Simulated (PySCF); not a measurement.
**SiO: electronic excitations at several levels of theory**

Aim: compute the electronic excitations of SiO (`[O+]#[Si-]`) at several levels, and see how far they spread and what each costs.

Computed with PySCF 2.14.0, with density-fitted response routines of our own, on a single molecule in the gas phase. Atoms count from 0, in the outputs and in this text.

**The experiment to reproduce.**

From NIST CCCBDB Release 22 (SRD 101), experimental dipoles, for the gas: dipole moment 3.088 D.

How close the calculation comes is told below.

### Step 1. Starting geometry

2 atoms, charge 0, multiplicity 1; geometry from: GFN2-xTB.

Bonds of the start (Å): O0–Si1 1.51.

### Step 2. Geometry optimisation at PBE0-D3(BJ)/def2-SVP

Job settings and geometry (Å):

```
{"job": {"xc": "PBE0", "basis": "def2-SVP", "d3": "d3bj", "grid": 1, "kind": "geom"}, "charge": 0, "multiplicity": 1}
O      0.757100    -0.006380    -0.004970
Si    -0.751590     0.008910    -0.023330
```

On the command line:

```bash
> OMP_NUM_THREADS=1 python probes_run.py task.json out
```

The driver reads the jobs from task.json and runs them one after another.

Output:

```text
step   0  E = -364.35758825  max force = 0.017425
step   1  E = -364.35781769  max force = 0.002302
step   2  E = -364.35782183  max force = 0.000081
optimisation converged
```

Wall time 1.2 s (1 thread of Intel Xeon 6975P-C, shared host).

Relaxation path:

| step | energy from step 0 (eV) | largest force component (eV/Å) |
| --- | --- | --- |
| 0 | 0.0000 | 0.8960 |
| 1 | -0.0062 | 0.1184 |
| 2 | -0.0064 | 0.0042 |

The bond:

| bond | before (Å) | after (Å) | change (Å) |
| --- | --- | --- | --- |
| O0–Si1 | 1.509 | 1.523 | +0.014 |

The final coordinates are the input of the step that follows.

| at the end point | value |
| --- | --- |
| point group (found at 0.08 Å tolerance) | C∞v |
| rotational constants (GHz, main isotopes) | 21.402, 21.402 |
| dipole moment (D) | 2.70 |

### Step 3. Ultraviolet spectrum: PBE0/aug-cc-pVDZ

Job settings and geometry (Å):

```
{"job": {"kind": "uv", "xc": "PBE0", "basis": "aug-cc-pVDZ"}, "charge": 0, "multiplicity": 1}
O      0.764286    -0.006932    -0.004325
Si    -0.758776     0.009462    -0.023975
```

Level: TDDFT PBE0/aug-cc-pVDZ, vertical, gas phase, core orbitals frozen in the response.

Output:

```text
coarse grid: 2712 points
cycle   1  E = -364.2942254428  dE =  2.134e-01  |g| = 9.587e-01  |ddm| = 2.747e+00
cycle   2  E = -361.3752515024  dE =  2.919e+00  |g| = 3.147e+00  |ddm| = 4.704e+00
cycle   3  E = -364.5113455718  dE = -3.136e+00  |g| = 8.350e-02  |ddm| = 3.750e+00
cycle   4  E = -364.5146005351  dE = -3.255e-03  |g| = 4.380e-02  |ddm| = 3.789e-01
cycle   5  E = -364.5150968988  dE = -4.964e-04  |g| = 1.723e-02  |ddm| = 7.631e-02
cycle   6  E = -364.5151544879  dE = -5.759e-05  |g| = 6.175e-03  |ddm| = 1.295e-02
cycle   7  E = -364.5151630697  dE = -8.582e-06  |g| = 1.643e-04  |ddm| = 6.841e-03
final grid: 23136 points
cycle   8  E = -364.5205997081  dE =  9.169e-06  |g| = 7.865e-03  |ddm| = 2.193e-02
cycle   9  E = -364.5205149195  dE =  8.479e-05  |g| = 2.145e-02  |ddm| = 3.237e-02
cycle  10  E = -364.5206124888  dE = -9.757e-05  |g| = 2.085e-04  |ddm| = 2.422e-02
cycle  11  E = -364.5206125012  dE = -1.239e-08  |g| = 2.027e-05  |ddm| = 4.130e-04
cycle  12  E = -364.5206125013  dE = -1.015e-10  |g| = 4.428e-06  |ddm| = 4.980e-05
converged SCF energy = -364.5206125013

Static polarisability (au): isotropic 29.339, principal 26.848 26.848 34.322

Singlet excitations
state   eV       nm        f      main configurations
  1   5.3574    231.4   0.00000   H-1->L 0.49, H-2->L+1 0.49
  2   5.4567    227.2   0.06611   H->L 0.95
  3   5.4567    227.2   0.06611   H->L+1 0.95
  4   5.6342    220.1   0.00000   H-2->L+1 0.27, H-1->L 0.27, H-2->L 0.23
  5   5.6342    220.1   0.00000   H-1->L+1 0.27, H-2->L 0.27, H-2->L+1 0.23
  6   7.3503    168.7   0.00176   H->L+2 0.35, H-1->L+1 0.29, H-2->L 0.29
  7   8.3785    148.0   0.03342   H-1->L+2 0.87
  8   8.3785    148.0   0.03342   H-2->L+2 0.87
  9   8.4297    147.1   0.48441   H->L+2 0.47, H->L+3 0.28, H-2->L 0.09
 10   8.5845    144.4   0.08711   H->L+3 0.70, H->L+2 0.15

Triplet excitations (Tamm-Dancoff, eV): 3.9504 3.9504 4.4345 4.8106
```

Run time: 1.1 s. Hardware: 1 thread of Intel Xeon 6975P-C, shared host.

Frontier orbitals and where they lie:

| orbital | eV | atoms |
| --- | --- | --- |
| HOMO−3 | -12.51 | O0 60 %, Si1 40 % |
| HOMO−2 | -9.51 | O0 79 %, Si1 21 % |
| HOMO−1 | -9.51 | O0 79 %, Si1 21 % |
| HOMO | -8.86 | Si1 56 %, O0 44 % |
| LUMO | -2.08 | Si1 83 %, O0 17 % |
| LUMO+1 | -2.08 | Si1 83 %, O0 17 % |
| LUMO+2 | 0.24 | Si1 93 %, O0 7 % |

With each of the 10 states as a Gaussian band of 0.4 eV half-width at 1/e, the curve within the window shown has maxima at 228 nm (ε 5,400), 147 nm (ε 25,000) L/(mol cm). Beyond the last state computed it falls off for lack of states. The curve at chosen wavelengths:

```tsv
nm	ε (L/mol/cm)
140	7940
145	22761
150	22007
155	8665
159	2413
164	325
169	90
174	55
179	25
184	8
188	4
193	13
198	81
203	339
208	1007
213	2208
217	3409
222	4741
227	5345
232	5015
237	4006
242	2779
246	1897
251	1065
256	543
261	254
```

Ground-state properties from the same run:

| property | computed | measured |
| --- | --- | --- |
| dipole moment (D) | 3.07 | 3.09 |
| polarisability (Å³) | 4.35 | – |
| HOMO–LUMO gap (eV) | 6.78 | – |
| −ε(HOMO) (eV) | 8.86 | – |

Measured: gas; NIST CCCBDB Release 22 (SRD 101), experimental dipoles.

### Step 4. Ultraviolet spectrum: PBE0/aug-cc-pVTZ

Job settings and geometry (Å):

```
{"job": {"kind": "uv", "xc": "PBE0", "basis": "aug-cc-pVTZ"}, "charge": 0, "multiplicity": 1}
O      0.764286    -0.006932    -0.004325
Si    -0.758776     0.009462    -0.023975
```

Method: TDDFT PBE0/aug-cc-pVTZ, vertical, gas phase, core orbitals frozen in the response.

Output:

```text
coarse grid: 2712 points
cycle   1  E = -364.3238749691  dE =  2.090e-01  |g| = 1.019e+00  |ddm| = 2.412e+00
cycle   2  E = -361.1781483169  dE =  3.146e+00  |g| = 3.280e+00  |ddm| = 3.985e+00
cycle   3  E = -364.5489241503  dE = -3.371e+00  |g| = 1.186e-01  |ddm| = 3.244e+00
cycle   4  E = -364.5543408209  dE = -5.417e-03  |g| = 5.735e-02  |ddm| = 3.401e-01
cycle   5  E = -364.5551243522  dE = -7.835e-04  |g| = 2.125e-02  |ddm| = 6.674e-02
cycle   6  E = -364.5552103365  dE = -8.598e-05  |g| = 7.224e-03  |ddm| = 1.482e-02
cycle   7  E = -364.5552211744  dE = -1.084e-05  |g| = 1.097e-03  |ddm| = 6.046e-03
cycle   8  E = -364.5552214419  dE = -2.675e-07  |g| = 7.375e-05  |ddm| = 1.244e-03
final grid: 23136 points
cycle   9  E = -364.5574700532  dE =  6.900e-06  |g| = 9.098e-03  |ddm| = 3.382e-02
cycle  10  E = -364.5573726950  dE =  9.736e-05  |g| = 2.395e-02  |ddm| = 3.127e-02
cycle  11  E = -364.5574849517  dE = -1.123e-04  |g| = 7.205e-04  |ddm| = 2.362e-02
cycle  12  E = -364.5574850713  dE = -1.196e-07  |g| = 5.613e-05  |ddm| = 7.929e-04
cycle  13  E = -364.5574850719  dE = -6.207e-10  |g| = 1.057e-05  |ddm| = 6.758e-05
converged SCF energy = -364.5574850719

Static polarisability (au): isotropic 29.738, principal 27.509 27.509 34.198

Singlet excitations
state   eV       nm        f      main configurations
  1   5.2992    234.0   0.00000   H-1->L 0.49, H-2->L+1 0.49
  2   5.3946    229.8   0.06338   H->L 0.95
  3   5.3946    229.8   0.06338   H->L+1 0.95
  4   5.5452    223.6   0.00000   H-1->L+1 0.39, H-2->L 0.39, H-2->L+1 0.11
  5   5.5452    223.6   0.00000   H-2->L+1 0.39, H-1->L 0.39, H-1->L+1 0.11
  6   7.2185    171.8   0.00429   H->L+2 0.33, H-2->L 0.31, H-1->L+1 0.31
  7   8.2487    150.3   0.03278   H-1->L+2 0.86
  8   8.2487    150.3   0.03278   H-2->L+2 0.86
  9   8.3491    148.5   0.47530   H->L+2 0.52, H->L+3 0.24, H-2->L 0.09
 10   8.4884    146.1   0.06778   H->L+3 0.75, H->L+2 0.13

Triplet excitations (Tamm-Dancoff, eV): 3.9200 3.9200 4.4022 4.7577
```

Wall time 2 s (1 thread of Intel Xeon 6975P-C, shared host).

In short: HOMO -8.83 eV, LUMO -2.09 eV; lowest singlet 5.30 eV.

### Step 5. Excited states and response: PBE0/def2-TZVPD

Job settings and geometry (Å):

```
{"job": {"kind": "uv", "xc": "PBE0", "basis": "def2-TZVPD"}, "charge": 0, "multiplicity": 1}
O      0.764286    -0.006932    -0.004325
Si    -0.758776     0.009462    -0.023975
```

With the program's defaults for keys left out, this is: TDDFT PBE0/def2-TZVPD, vertical, gas phase, core orbitals frozen in the response.

Output:

```text
coarse grid: 2712 points
cycle   1  E = -364.3263143005  dE =  2.045e-01  |g| = 1.021e+00  |ddm| = 1.219e+00
cycle   2  E = -361.1666085987  dE =  3.160e+00  |g| = 3.293e+00  |ddm| = 2.327e+00
cycle   3  E = -364.5517568518  dE = -3.385e+00  |g| = 1.205e-01  |ddm| = 1.983e+00
cycle   4  E = -364.5572067807  dE = -5.450e-03  |g| = 5.243e-02  |ddm| = 2.129e-01
cycle   5  E = -364.5578375266  dE = -6.307e-04  |g| = 2.057e-02  |ddm| = 3.496e-02
cycle   6  E = -364.5579193158  dE = -8.179e-05  |g| = 6.807e-03  |ddm| = 9.293e-03
cycle   7  E = -364.5579287359  dE = -9.420e-06  |g| = 1.369e-03  |ddm| = 3.007e-03
final grid: 23136 points
cycle   8  E = -364.5591842311  dE =  1.899e-05  |g| = 1.230e-02  |ddm| = 9.282e-03
cycle   9  E = -364.5589994817  dE =  1.847e-04  |g| = 3.287e-02  |ddm| = 2.222e-02
cycle  10  E = -364.5592126383  dE = -2.132e-04  |g| = 6.025e-04  |ddm| = 1.673e-02
cycle  11  E = -364.5592127181  dE = -7.980e-08  |g| = 4.690e-05  |ddm| = 4.411e-04
cycle  12  E = -364.5592127184  dE = -3.232e-10  |g| = 1.086e-05  |ddm| = 3.526e-05
converged SCF energy = -364.5592127184

Static polarisability (au): isotropic 29.769, principal 27.595 27.595 34.118

Singlet excitations
state   eV       nm        f      main configurations
  1   5.2960    234.1   0.00000   H-1->L 0.49, H-2->L+1 0.49
  2   5.4139    229.0   0.06299   H->L+1 0.95
  3   5.4139    229.0   0.06299   H->L 0.95
  4   5.5401    223.8   0.00000   H-2->L 0.36, H-1->L+1 0.36, H-2->L+1 0.14
  5   5.5401    223.8   0.00000   H-2->L+1 0.36, H-1->L 0.36, H-1->L+1 0.14
  6   7.2286    171.5   0.00978   H-1->L+1 0.32, H-2->L 0.32, H->L+2 0.28
  7   8.3107    149.2   0.03213   H-1->L+2 0.91
  8   8.3107    149.2   0.03213   H-2->L+2 0.91
  9   8.5382    145.2   0.05381   H->L+3 0.46, H->L+2 0.46
 10   8.7838    141.2   0.75900   H->L+3 0.48, H->L+2 0.24, H-1->L+1 0.10

Triplet excitations (Tamm-Dancoff, eV): 3.9165 3.9165 4.4031 4.7576
```

It took 1.7 s on 1 thread of Intel Xeon 6975P-C, shared host.

This run: HOMO -8.83 eV, LUMO -2.08 eV; lowest singlet 5.30 eV.

### Step 6. Excited states and response: PBE0/6-31+G*

Job settings and geometry (Å):

```
{"job": {"kind": "uv", "xc": "PBE0", "basis": "6-31+G*"}, "charge": 0, "multiplicity": 1}
O      0.764286    -0.006932    -0.004325
Si    -0.758776     0.009462    -0.023975
```

Level: TDDFT PBE0/6-31+G*, vertical, gas phase, core orbitals frozen in the response.

Output:

```text
coarse grid: 2712 points
cycle   1  E = -364.3066814946  dE =  1.990e-01  |g| = 9.471e-01  |ddm| = 1.634e+00
cycle   2  E = -361.4775713637  dE =  2.829e+00  |g| = 3.107e+00  |ddm| = 5.280e+00
cycle   3  E = -364.5196504129  dE = -3.042e+00  |g| = 8.215e-02  |ddm| = 5.030e+00
cycle   4  E = -364.5228642511  dE = -3.214e-03  |g| = 3.584e-02  |ddm| = 2.767e-01
cycle   5  E = -364.5232146187  dE = -3.504e-04  |g| = 1.383e-02  |ddm| = 6.515e-02
cycle   6  E = -364.5232519431  dE = -3.732e-05  |g| = 4.806e-03  |ddm| = 7.323e-03
cycle   7  E = -364.5232571459  dE = -5.203e-06  |g| = 1.902e-04  |ddm| = 3.519e-03
final grid: 23136 points
cycle   8  E = -364.4992859689  dE =  9.285e-06  |g| = 7.863e-03  |ddm| = 9.713e-03
cycle   9  E = -364.4992012649  dE =  8.470e-05  |g| = 2.137e-02  |ddm| = 1.874e-02
cycle  10  E = -364.4992988552  dE = -9.759e-05  |g| = 2.024e-04  |ddm| = 1.433e-02
cycle  11  E = -364.4992988670  dE = -1.185e-08  |g| = 1.703e-05  |ddm| = 3.005e-04
cycle  12  E = -364.4992988671  dE = -6.958e-11  |g| = 4.961e-06  |ddm| = 2.892e-05
converged SCF energy = -364.4992988671

Static polarisability (au): isotropic 26.402, principal 22.477 22.477 34.253

Singlet excitations
state   eV       nm        f      main configurations
  1   5.3510    231.7   0.00000   H-1->L 0.49, H-2->L+1 0.49
  2   5.4657    226.8   0.06666   H->L 0.94
  3   5.4657    226.8   0.06666   H->L+1 0.94
  4   5.6274    220.3   0.00000   H-2->L+1 0.43, H-1->L 0.43
  5   5.6275    220.3   0.00000   H-1->L+1 0.43, H-2->L 0.43
  6   7.3957    167.6   0.00315   H->L+2 0.38, H-2->L 0.28, H-1->L+1 0.28
  7   8.3735    148.1   0.03189   H-1->L+2 0.91
  8   8.3735    148.1   0.03189   H-2->L+2 0.91
  9   8.5687    144.7   0.17959   H->L+3 0.93
 10   8.6370    143.6   0.46299   H->L+2 0.56, H-1->L+1 0.14, H-2->L 0.14

Triplet excitations (Tamm-Dancoff, eV): 4.0174 4.0174 4.4251 4.8131
```

It took 0.98 s on 1 thread of Intel Xeon 6975P-C, shared host.

Key values: HOMO -8.87 eV, LUMO -2.07 eV; lowest singlet 5.35 eV.

### Step 7. Comparing the runs: electronic excitations

Excitations and ground-state properties, with basis size and wall time:

| run | lowest singlet (eV) | brightest (eV) | f | gap (eV) | α (Å³) | μ (D) | functions | time |
| --- | --- | --- | --- | --- | --- | --- | --- | --- |
| PBE0/aug-cc-pVDZ | 5.36 | 8.43 | 0.484 | 6.78 | 4.35 | 3.07 | 50 | 1.1 s |
| PBE0/aug-cc-pVTZ | 5.30 | 8.35 | 0.475 | 6.74 | 4.41 | 3.16 | 96 | 2 s |
| PBE0/def2-TZVPD | 5.30 | 8.78 | 0.759 | 6.76 | 4.41 | 3.19 | 83 | 1.7 s |
| PBE0/6-31+G* | 5.35 | 8.64 | 0.463 | 6.81 | 3.91 | 3.17 | 40 | 0.98 s |

Measured dipole: 3.09 D (gas; NIST CCCBDB Release 22 (SRD 101), experimental dipoles).

### Step 8. Outcome

| quantity | value |
| --- | --- |
| point group | C∞v |
| rotational constants (main isotopes) | 21.40, 21.40 GHz |
| lowest singlet (PBE0/aug-cc-pVDZ) | 5.36 eV (231 nm), f = 0.000 |
| brightest single state of those computed | state 9, 8.43 eV, f = 0.484 |
| lowest triplet | 3.95 eV |
| range of the lowest singlet | 5.30 to 5.36 eV |

**Reading.** Single values in the summary come from the first run of each kind that ended normally (PBE0/aug-cc-pVDZ), which need not be the best level. Over 2 steps the energy fell by 0.006 eV; of the close pairs, O0–Si1 changed most, 1.509 to 1.523 Å. The first singlet state (HOMO−1→LUMO 0.49, HOMO−2→LUMO+1 0.49) lies at 5.36 eV and is dark; of the 10 states computed, the strongest absorption comes from state 9 at 8.43 eV. The lowest triplet lies 1.41 eV below the lowest singlet (triplets in Tamm-Dancoff, singlets in full TDDFT). The dipole moment, 3.07 D, compares with 3.09 D measured. The lowest singlet runs from 5.30 eV (PBE0/def2-TZVPD) to 5.36 eV (PBE0/aug-cc-pVDZ), while the orbital gap spans 6.74 to 6.81 eV. The lowest state need not be the same one in every run. For the measured dipole, PBE0/aug-cc-pVDZ misses least (0.02 D, 1.1 s) and PBE0/def2-TZVPD most (0.10 D, 1.7 s); the quickest, PBE0/6-31+G*, misses by 0.08 D in 0.98 s. One molecule ranks no method: errors cancel, and vibration and temperature are missing from all runs.
